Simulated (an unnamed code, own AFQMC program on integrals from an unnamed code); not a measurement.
**AlO (doublet): AFQMC on the coupled-cluster ladder at distance Al1–O2 = 1.620 Å, 6-31G**

How near does AFQMC come to the top of the ladder for AlO (doublet)?

Method: 6-31G, frozen cores; program: unnamed code, Gaussian basis, and an in-house AFQMC program on its integrals; all values are calculated.

To be run: Full CI; PBE (unrestricted); r2SCAN (unrestricted); PBE0 (unrestricted); B3LYP (unrestricted); wB97M-V (unrestricted); B2PLYP (unrestricted); CCSD(T) on UHF; Full CI; Full CI (quartet); CCSDT(Q) on UHF; CCSDTQ on UHF; Phaseless AFQMC, CISD trial on UHF; Phaseless AFQMC, single-determinant trial on UHF; Phaseless AFQMC, first-order trial on UHF.

8 further runs of the same task are left out: 1 for a known fault of the program, 7 that didn't finish.

### 1 The geometry

The geometry derives from a PBE0/def2-TZVP stationary point (not a proven minimum). One bond is set to the value named and the two fragments are kept rigid.

2 atoms, charge 0, spin multiplicity 2.

Atoms are counted from 1 here; the program's logs count them from 0.

Bond lengths: Al1–O2 1.620 Å.

Geometry (Å):

```csv
atom,x (Å),y (Å),z (Å)
Al1,0.0000,0.0000,0.0000
O2,0.0000,0.0000,1.6200
```

### 2 Full CI

Contents of in.yaml:

```yaml
crystal:
  periodic: [false, false, false]
  atoms:
    - {symbol: Al, position_ang: [0.000000, 0.000000, 0.000000]}
    - {symbol: O, position_ang: [0.000000, 0.000000, 1.620001]}
basis:
  gaussian: {orbitals: 6-31G}
magnetization: {spin_polarized: false, initial_magnetization: 1}
correlation: {method: fci, electrons: outside_noble_gas}
```

Command:

```
dft run in.yaml --threads 1 --pin off --events-out ev --progress --plain --max-ram 24576MiB --backend cuda --devices 0, --max-vram 18GiB
```

The log of the run, shortened:

```text
Functional definition: HF
  name "HF"
  cite "Fock, Z. Phys. 61, 126 (1930) doi:10.1007/BF01340294"
  parent pbe
[...]
392 factors; integrals over basis functions are off by at most 9.2e-8 eV
[...]
mean field -8617.50705053 eV, -316.6875429507 hartree, gradient 3.0e-6 eV, S^2 0.750000; 11 other end points of the search recorded, 0 dependent functions left out
[...]
determinant -8617.50705053 eV, -316.6875429507 hartree, with singles and doubles -8621.03213885 eV, -316.8170875574 hartree
determinant -8617.25517603 eV, -316.6782867338 hartree, with singles and doubles -8621.88873136 eV, -316.8485667513 hartree
6 core orbitals not correlated: weight in the atoms' cores, before any rotation towards them, 1.000 or more for the frozen orbitals, at most 0.000 for the correlated occupied ones
reference -8617.50705053 eV, -316.6875429507 hartree; 5, 4 occupied and 11, 12 virtual orbitals, 392 factors
state -8622.16507794 eV, -316.8587223008 hartree
6 core orbitals not correlated: weight in the atoms' cores, before any rotation towards them, 1.000 or more for the frozen orbitals, at most 0.000 for the correlated occupied ones
state -8622.16538877 eV, -316.8587337236 hartree
Total energy: -8622.16538877 eV, -316.8587337236 hartree
```

Run time: 16 s. Hardware: 1 × NVIDIA H100 80GB HBM3 with 1 thread of AMD EPYC 7R13 (Zen 3), shared host; peak host memory 1.5 GiB.

From the report: 1,989,600 determinants, symmetry A1.

### 3 PBE (unrestricted)

Contents of in.yaml:

```yaml
crystal:
  periodic: [false, false, false]
  atoms:
    - {symbol: Al, position_ang: [0.000000, 0.000000, 0.000000]}
    - {symbol: O, position_ang: [0.000000, 0.000000, 1.620001]}
basis:
  gaussian: {orbitals: 6-31G}
magnetization: {spin_polarized: true, initial_magnetization: 1}
hamiltonian: {xc: {name: PBE}}
output: {orbitals: {seedname: orbitals}}
```

Command:

```
dft run in.yaml --threads 1 --pin off --events-out ev --progress --plain --max-ram 8192MiB --backend cpu
```

The log of the run:

```text
Functional definition: PBE
  name "PBE"
  cite "Perdew, Burke & Ernzerhof, Phys. Rev. Lett. 77, 3865 (1996) doi:10.1103/PhysRevLett.77.3865"
  parent pbe
  parameter kappa = 0.804
  parameter beta = 0.06672455060314922
  exchange = pbe_x(kappa = kappa, mu = beta*pi^2/3)
  correlation = pbe_c(beta = beta)
214 factors; integrals over basis functions are off by at most 1.3e-4 eV
mean field evaluation 1: about -8621.1019 eV, gradient 5.5e1 eV
mean field evaluation 2: about -8409.6318 eV, gradient 1.3e2 eV
mean field evaluation 4: about -8632.3000 eV, gradient 2.5e1 eV
mean field evaluation 8: about -8635.5838 eV, gradient 1.7e-1 eV
mean field evaluation 16: about -8635.5819 eV, gradient 1.8e-4 eV
mean field evaluation 32: about -8634.7678 eV, gradient 1.2e1 eV
mean field -8635.58194853 eV, -317.3517832009 hartree, gradient 6.4e-7 eV, S^2 0.753285; 3 other end points of the search recorded, 0 dependent functions left out
reference -8635.58197951 eV, -317.3517843393 hartree; 11, 10 occupied and 11, 12 virtual orbitals, 214 factors
Total energy: -8635.58197951 eV, -317.3517843393 hartree
```

Run time: 0.82 s. Hardware: 1 thread of AMD EPYC 7R13 (Zen 3), shared host; peak memory 1.5 GiB.

From the report: ⟨S²⟩ of the determinant 0.753 (pure doublet: 0.75).

### 4 r2SCAN (unrestricted)

Edit in.yaml of step 3 so:

```diff
@@ -8,3 +8,2 @@
 magnetization: {spin_polarized: true, initial_magnetization: 1}
-hamiltonian: {xc: {name: PBE}}
-output: {orbitals: {seedname: orbitals}}
+hamiltonian: {xc: {name: r2SCAN}}
```

Same command.

The log of the run, shortened:

```text
Functional definition: r2SCAN
  name "r2SCAN"
  cite "Furness, Kaplan, Ning, Perdew & Sun, J. Phys. Chem. Lett. 11, 8208 (2020) doi:10.1021/acs.jpclett.0c02405"
  cite "Furness, Kaplan, Ning, Perdew & Sun, J. Phys. Chem. Lett. 11, 9248 (2020) doi:10.1021/acs.jpclett.0c03077"
  parent r2scan
[...]
214 factors; integrals over basis functions are off by at most 1.3e-4 eV
[...]
mean field -8639.48921253 eV, -317.4953725045 hartree, gradient 1.8e-5 eV, S^2 0.757297; 4 other end points of the search recorded, 0 dependent functions left out
reference -8639.48922686 eV, -317.4953730311 hartree; 11, 10 occupied and 11, 12 virtual orbitals, 214 factors
Total energy: -8639.48922686 eV, -317.4953730311 hartree
```

It took 1.9 s on 1 thread of AMD EPYC 7R13 (Zen 3), shared host; peak memory 1.5 GiB.

From the report: ⟨S²⟩ of the determinant 0.757 (pure doublet: 0.75).

### 5 PBE0 (unrestricted)

Edit in.yaml of step 4 so:

```diff
@@ -8,2 +8,3 @@
 magnetization: {spin_polarized: true, initial_magnetization: 1}
-hamiltonian: {xc: {name: r2SCAN}}
+hamiltonian: {xc: {name: PBE0}}
+output: {orbitals: {seedname: orbitals}}
```

Launched as before.

The log of the run:

```text
Functional definition: PBE0
  name "PBE0"
  cite "Adamo & Barone, J. Chem. Phys. 110, 6158 (1999) doi:10.1063/1.478522"
  cite "Perdew, Burke & Ernzerhof, Phys. Rev. Lett. 77, 3865 (1996) doi:10.1103/PhysRevLett.77.3865"
  parent pbe
  parameter a = 0.25
  parameter kappa = 0.804
  parameter beta = 0.06672455060314922
  exchange = (1 - a)*pbe_x(kappa = kappa, mu = beta*pi^2/3) + a*exact_x
  correlation = pbe_c(beta = beta)
214 factors; integrals over basis functions are off by at most 1.3e-4 eV
mean field evaluation 1: about -8624.0762 eV, gradient 4.9e1 eV
mean field evaluation 2: about -8460.3920 eV, gradient 1.3e2 eV
mean field evaluation 4: about -8635.6572 eV, gradient 1.6e0 eV
mean field evaluation 8: about -8635.7271 eV, gradient 2.4e-1 eV
mean field evaluation 16: about -8635.7441 eV, gradient 4.5e-5 eV
mean field -8635.74409112 eV, -317.3577418310 hartree, gradient 4.5e-5 eV, S^2 0.758708; 1 other end points of the search recorded, 0 dependent functions left out
reference -8635.74411444 eV, -317.3577426882 hartree; 11, 10 occupied and 11, 12 virtual orbitals, 214 factors
Total energy: -8635.74411444 eV, -317.3577426882 hartree
```

Wall time 0.6 s (1 thread of AMD EPYC 7R13 (Zen 3), shared host); peak memory 1.5 GiB.

From the report: ⟨S²⟩ of the determinant 0.759 (pure doublet: 0.75).

### 6 B3LYP (unrestricted)

Edit in.yaml of step 5 so:

```diff
@@ -8,3 +8,2 @@
 magnetization: {spin_polarized: true, initial_magnetization: 1}
-hamiltonian: {xc: {name: PBE0}}
-output: {orbitals: {seedname: orbitals}}
+hamiltonian: {xc: {name: B3LYP}}
```

The command is unchanged.

The log of the run, shortened:

```text
Functional definition: B3LYP
  name "B3LYP"
  cite "Stephens, Devlin, Chabalowski & Frisch, J. Phys. Chem. 98, 11623 (1994) doi:10.1021/j100096a001"
  cite "Becke, Phys. Rev. A 38, 3098 (1988) doi:10.1103/PhysRevA.38.3098"
  cite "Lee, Yang & Parr, Phys. Rev. B 37, 785 (1988) doi:10.1103/PhysRevB.37.785"
  cite "Vosko, Wilk & Nusair, Can. J. Phys. 58, 1200 (1980) doi:10.1139/p80-159"
[...]
214 factors; integrals over basis functions are off by at most 1.3e-4 eV
[...]
mean field -8641.71505403 eV, -317.5771706708 hartree, gradient 7.6e-6 eV, S^2 0.756637; 1 other end points of the search recorded, 0 dependent functions left out
reference -8641.71522778 eV, -317.5771770561 hartree; 11, 10 occupied and 11, 12 virtual orbitals, 214 factors
Total energy: -8641.71522778 eV, -317.5771770561 hartree
```

Wall time 0.63 s (1 thread of AMD EPYC 7R13 (Zen 3), shared host); peak memory 1.5 GiB.

From the report: ⟨S²⟩ of the determinant 0.757 (pure doublet: 0.75).

### 7 wB97M-V (unrestricted)

Edit in.yaml of step 6 so:

```diff
@@ -8,2 +8,3 @@
 magnetization: {spin_polarized: true, initial_magnetization: 1}
-hamiltonian: {xc: {name: B3LYP}}
+hamiltonian: {xc: {name: wB97M-V}}
+output: {orbitals: {seedname: orbitals}}
```

The command is unchanged.

The log of the run, shortened:

```text
Functional definition: wB97M-V
  name "wB97M-V"
  cite "Mardirossian & Head-Gordon, J. Chem. Phys. 144, 214110 (2016) doi:10.1063/1.4952647"
  cite "Becke, J. Chem. Phys. 107, 8554 (1997) doi:10.1063/1.475007"
  cite "Vydrov & Van Voorhis, J. Chem. Phys. 133, 244103 (2010) doi:10.1063/1.3521275"
  # Of w^i u^j: cxij and so on, Table III.
[...]
  gx(w, u) = 1 - cx + cx01*u + cx10*w
  gss(w, u) = css00 + css04*u^4 + css10*w + css20*w^2 + css43*w^4*u^3
  gos(w, u) = cos00 + cos10*w + (cos20 + cos21*u)*w^2 + (cos60 + cos61*u)*w^6
[...]
      + integral(e_c_pw_mod_opposite_spin*gos(b97_w_opposite, b97_u_opposite)) + vv10(b, c)
214 factors; integrals over basis functions are off by at most 1.3e-4 eV
108 factors; integrals over basis functions are off by at most 3.0e-6 eV
[...]
mean field -8640.12674392 eV, -317.5188013508 hartree, gradient 2.2e-5 eV, S^2 0.758444; 1 other end points of the search recorded, 0 dependent functions left out
reference -8640.12678031 eV, -317.5188026880 hartree; 11, 10 occupied and 11, 12 virtual orbitals, 214 factors
Total energy: -8640.12678031 eV, -317.5188026880 hartree
```

Wall time 2.4 s (1 thread of AMD EPYC 7R13 (Zen 3), shared host); peak memory 1.5 GiB.

From the report: ⟨S²⟩ of the determinant 0.758 (pure doublet: 0.75).

### 8 B2PLYP (unrestricted)

Edit in.yaml of step 7 so:

```diff
@@ -8,3 +8,3 @@
 magnetization: {spin_polarized: true, initial_magnetization: 1}
-hamiltonian: {xc: {name: wB97M-V}}
-output: {orbitals: {seedname: orbitals}}
+hamiltonian: {xc: {name: B2PLYP}}
+correlation: {electrons: outside_noble_gas}
```

Launched as before.

The log of the run, shortened:

```text
Functional definition: B2PLYP
  name "B2PLYP"
  cite "Grimme, J. Chem. Phys. 124, 034108 (2006) doi:10.1063/1.2148954"
  cite "Becke, Phys. Rev. A 38, 3098 (1988) doi:10.1103/PhysRevA.38.3098"
  cite "Lee, Yang & Parr, Phys. Rev. B 37, 785 (1988) doi:10.1103/PhysRevB.37.785"
[...]
214 factors; integrals over basis functions are off by at most 1.3e-4 eV
[...]
mean field -8634.02432956 eV, -317.2945417595 hartree, gradient 2.6e-6 eV, S^2 0.772805; 6 other end points of the search recorded, 0 dependent functions left out
6 core orbitals not correlated: weight in the atoms' cores, before any rotation towards them, 1.000 or more for the frozen orbitals, at most 0.000 for the correlated occupied ones
reference -8634.02443768 eV, -317.2945457326 hartree; 5, 4 occupied and 11, 12 virtual orbitals, 214 factors
second order -6.12177444 eV of doubles, -0.00000000 eV of singles
Total energy: -8635.67731677 eV, -317.3552879191 hartree
```

It took 1.5 s on 1 thread of AMD EPYC 7R13 (Zen 3), shared host; peak memory 1.5 GiB.

From the report: ⟨S²⟩ of the determinant 0.773 (pure doublet: 0.75).

### 9 CCSD(T) on UHF

Edit in.yaml of step 8 so:

```diff
@@ -8,3 +8,2 @@
 magnetization: {spin_polarized: true, initial_magnetization: 1}
-hamiltonian: {xc: {name: B2PLYP}}
-correlation: {electrons: outside_noble_gas}
+correlation: {method: ccsd_t, electrons: outside_noble_gas, hamiltonian_folder: ham}
```

Command:

```
dft run in.yaml --threads 1 --pin off --events-out ev --progress --plain --max-ram 24576MiB --backend cuda --devices 0, --max-vram 18GiB
```

The log of the run, shortened:

```text
Functional definition: HF
  name "HF"
  cite "Fock, Z. Phys. 61, 126 (1930) doi:10.1007/BF01340294"
  parent pbe
[...]
214 factors; integrals over basis functions are off by at most 1.3e-4 eV
[...]
mean field -8617.57951449 eV, -316.6902059524 hartree, gradient 9.5e-6 eV, S^2 0.903944; 17 other end points of the search recorded, 0 dependent functions left out
determinant -8617.57951449 eV, -316.6902059524 hartree, with singles and doubles -8621.26684007 eV, -316.8257126682 hartree
determinant -8617.53075664 eV, -316.6884141345 hartree, with singles and doubles -8621.03207936 eV, -316.8170853711 hartree
determinant -8617.40387555 eV, -316.6837513402 hartree, with singles and doubles -8621.89172507 eV, -316.8486767684 hartree
determinant -8616.77404789 eV, -316.6606056006 hartree, with singles and doubles -8621.70610861 eV, -316.8418554893 hartree
[...]
determinant -8614.29211089 eV, -316.5693960984 hartree, with singles and doubles -8617.42277599 eV, -316.6844459187 hartree
determinant -8617.57951449 eV, -316.6902059524 hartree, with singles and doubles -8621.02825882 eV, -316.8169449688 hartree
determinant -8617.40387555 eV, -316.6837513402 hartree, with singles and doubles -8621.92037022 eV, -316.8497294581 hartree
determinant -8616.77404789 eV, -316.6606056006 hartree, with singles and doubles -8621.78484074 eV, -316.8447488416 hartree
6 core orbitals not correlated: weight in the atoms' cores, before any rotation towards them, 1.000 or more for the frozen orbitals, at most 0.000 for the correlated occupied ones
reference -8617.40387555 eV, -316.6837513402 hartree; 5, 4 occupied and 11, 12 virtual orbitals, 214 factors
second order -3.54872449 eV of doubles, -0.00000000 eV of singles
cycle   1  -4.51649450 eV  change    1.8e-7 eV  update   1.9e-6
perturbative correction -0.13386186 eV, -0.0049193326 hartree
Total energy: -8622.05423190 eV, -316.8546487841 hartree
```

Run time: 9.5 s. Hardware: 1 × NVIDIA H100 80GB HBM3 with 1 thread of AMD EPYC 7R13 (Zen 3), shared host; peak host memory 1.5 GiB.

From the report: ⟨S²⟩ of the determinant 0.786 (pure doublet: 0.75); correlation -4.6504 eV; T1 0.117; largest double amplitude 0.12.

This run also writes the integrals to the folder ham.

### 10 Full CI

Contents of in.yaml:

```yaml
hamiltonian:
  integrals:
    folder: ../ham
correlation: {method: fci}
```

The command is unchanged.

The log of the run:

```text
Functional definition: HF
  name "HF"
  cite "Fock, Z. Phys. 61, 126 (1930) doi:10.1007/BF01340294"
  parent pbe
  exchange = exact_x
  correlation = 0
reference -8617.40387555 eV, -316.6837513402 hartree; 5, 4 occupied and 11, 12 virtual orbitals, 214 factors
state -8622.16515309 eV, -316.8587250625 hartree
Total energy: -8622.16515309 eV, -316.8587250625 hartree
```

Wall time 7.5 s (1 × NVIDIA H100 80GB HBM3 with 1 thread of AMD EPYC 7R13 (Zen 3), shared host); peak host memory 1.5 GiB.

From the report: 1,989,600 determinants.

### 11 Full CI (quartet)

Contents of in.yaml:

```yaml
crystal:
  periodic: [false, false, false]
  atoms:
    - {symbol: Al, position_ang: [0.000000, 0.000000, 0.000000]}
    - {symbol: O, position_ang: [0.000000, 0.000000, 1.620001]}
basis:
  gaussian: {orbitals: 6-31G}
magnetization: {spin_polarized: false, initial_magnetization: 3}
correlation: {method: fci, electrons: outside_noble_gas}
```

Same command.

The log of the run, shortened:

```text
Functional definition: HF
  name "HF"
  cite "Fock, Z. Phys. 61, 126 (1930) doi:10.1007/BF01340294"
  parent pbe
[...]
392 factors; integrals over basis functions are off by at most 9.2e-8 eV
[...]
mean field -8615.26347189 eV, -316.6050929567 hartree, gradient 1.7e-6 eV, S^2 3.750000; 17 other end points of the search recorded, 0 dependent functions left out
[...]
determinant -8615.26347189 eV, -316.6050929567 hartree, with singles and doubles -8618.17457380 eV, -316.7120739786 hartree
determinant -8614.95914654 eV, -316.5939092064 hartree, with singles and doubles -8617.82139103 eV, -316.6990947514 hartree
determinant -8611.77289094 eV, -316.4768164728 hartree, with singles and doubles -8614.25153937 eV, -316.5679051225 hartree
determinant -8615.26347189 eV, -316.6050929567 hartree, with singles and doubles -8618.20370293 eV, -316.7131444544 hartree
determinant -8614.95914654 eV, -316.5939092064 hartree, with singles and doubles -8617.82813794 eV, -316.6993426957 hartree
6 core orbitals not correlated: weight in the atoms' cores, before any rotation towards them, 1.000 or more for the frozen orbitals, at most 0.000 for the correlated occupied ones
reference -8615.26347189 eV, -316.6050929567 hartree; 6, 3 occupied and 10, 13 virtual orbitals, 392 factors
state -8618.47993403 eV, -316.7232957602 hartree
Total energy: -8618.47993403 eV, -316.7232957602 hartree
```

Wall time 11 s (1 × NVIDIA H100 80GB HBM3 with 1 thread of AMD EPYC 7R13 (Zen 3), shared host); peak host memory 1.5 GiB.

From the report: 1,120,064 determinants, symmetry A1.

### 12 CCSDT(Q) on UHF

Contents of in.yaml:

```yaml
crystal:
  periodic: [false, false, false]
  atoms:
    - {symbol: Al, position_ang: [0.000000, 0.000000, 0.000000]}
    - {symbol: O, position_ang: [0.000000, 0.000000, 1.620001]}
basis:
  gaussian: {orbitals: 6-31G}
magnetization: {spin_polarized: true, initial_magnetization: 1}
correlation: {method: ccsdt_q, electrons: outside_noble_gas}
```

Launched as before.

The log of the run, shortened:

```text
Functional definition: HF
  name "HF"
  cite "Fock, Z. Phys. 61, 126 (1930) doi:10.1007/BF01340294"
  parent pbe
[...]
392 factors; integrals over basis functions are off by at most 9.2e-8 eV
[...]
mean field -8617.57976214 eV, -316.6902150533 hartree, gradient 2.8e-6 eV, S^2 0.903950; 17 other end points of the search recorded, 0 dependent functions left out
determinant -8617.57976214 eV, -316.6902150533 hartree, with singles and doubles -8621.26714470 eV, -316.8257238628 hartree
determinant -8617.53099778 eV, -316.6884229960 hartree, with singles and doubles -8621.03236249 eV, -316.8170957759 hartree
determinant -8617.40413636 eV, -316.6837609250 hartree, with singles and doubles -8621.89200895 eV, -316.8486872008 hartree
determinant -8616.77430426 eV, -316.6606150222 hartree, with singles and doubles -8621.70638455 eV, -316.8418656297 hartree
[...]
determinant -8617.57976214 eV, -316.6902150533 hartree, with singles and doubles -8621.02854393 eV, -316.8169554466 hartree
determinant -8617.40413636 eV, -316.6837609250 hartree, with singles and doubles -8621.92065661 eV, -316.8497399827 hartree
determinant -8616.77430426 eV, -316.6606150222 hartree, with singles and doubles -8621.78512274 eV, -316.8447592047 hartree
6 core orbitals not correlated: weight in the atoms' cores, before any rotation towards them, 1.000 or more for the frozen orbitals, at most 0.000 for the correlated occupied ones
reference -8617.40413636 eV, -316.6837609250 hartree; 5, 4 occupied and 11, 12 virtual orbitals, 392 factors
second order -3.54876746 eV of doubles, -0.00000000 eV of singles
cycle   1  -3.65299441 eV  change   -1.0e-1 eV  update   1.3e-1
[...]
cycle  25  -4.73551422 eV  change   -1.4e-7 eV  update   1.2e-7
perturbative correction -0.06213975 eV, -0.0022835938 hartree
Total energy: -8622.20179034 eV, -316.8600714566 hartree
```

Wall time 18 s (1 × NVIDIA H100 80GB HBM3 with 1 thread of AMD EPYC 7R13 (Zen 3), shared host); peak host memory 1.5 GiB.

From the report: ⟨S²⟩ of the determinant 0.786 (pure doublet: 0.75); correlation -4.7977 eV; T1 0.127; largest double amplitude 0.15.

### 13 CCSDTQ on UHF

Edit in.yaml of step 12 so:

```diff
@@ -8,2 +8,2 @@
 magnetization: {spin_polarized: true, initial_magnetization: 1}
-correlation: {method: ccsdt_q, electrons: outside_noble_gas}
+correlation: {method: ccsdtq, electrons: outside_noble_gas}
```

Launched as before.

The log of the run, shortened:

```text
Functional definition: HF
  name "HF"
  cite "Fock, Z. Phys. 61, 126 (1930) doi:10.1007/BF01340294"
  parent pbe
[...]
392 factors; integrals over basis functions are off by at most 9.2e-8 eV
[...]
mean field -8617.57976214 eV, -316.6902150533 hartree, gradient 2.8e-6 eV, S^2 0.903950; 17 other end points of the search recorded, 0 dependent functions left out
determinant -8617.57976214 eV, -316.6902150533 hartree, with singles and doubles -8621.26714470 eV, -316.8257238628 hartree
determinant -8617.53099778 eV, -316.6884229960 hartree, with singles and doubles -8621.03236249 eV, -316.8170957759 hartree
determinant -8617.40413636 eV, -316.6837609250 hartree, with singles and doubles -8621.89200895 eV, -316.8486872008 hartree
determinant -8616.77430426 eV, -316.6606150222 hartree, with singles and doubles -8621.70638455 eV, -316.8418656297 hartree
[...]
determinant -8614.29241768 eV, -316.5694073728 hartree, with singles and doubles -8617.42310763 eV, -316.6844581064 hartree
determinant -8617.57976214 eV, -316.6902150533 hartree, with singles and doubles -8621.02854393 eV, -316.8169554466 hartree
determinant -8617.40413636 eV, -316.6837609250 hartree, with singles and doubles -8621.92065661 eV, -316.8497399827 hartree
determinant -8616.77430426 eV, -316.6606150222 hartree, with singles and doubles -8621.78512274 eV, -316.8447592047 hartree
6 core orbitals not correlated: weight in the atoms' cores, before any rotation towards them, 1.000 or more for the frozen orbitals, at most 0.000 for the correlated occupied ones
reference -8617.40413636 eV, -316.6837609250 hartree; 5, 4 occupied and 11, 12 virtual orbitals, 392 factors
second order -3.54876746 eV of doubles, -0.00000000 eV of singles
cycle   1  -3.65299600 eV  change   -1.0e-1 eV  update   1.3e-1
[...]
cycle  27  -4.76382355 eV  change    1.6e-7 eV  update   2.7e-7
Total energy: -8622.16795991 eV, -316.8588282114 hartree
```

Wall time 48 s (1 × NVIDIA H100 80GB HBM3 with 1 thread of AMD EPYC 7R13 (Zen 3), shared host); peak host memory 1.5 GiB.

From the report: ⟨S²⟩ of the determinant 0.786 (pure doublet: 0.75); correlation -4.7638 eV; T1 0.128; largest double amplitude 0.15.

(Part 1 of 2 ends here.)
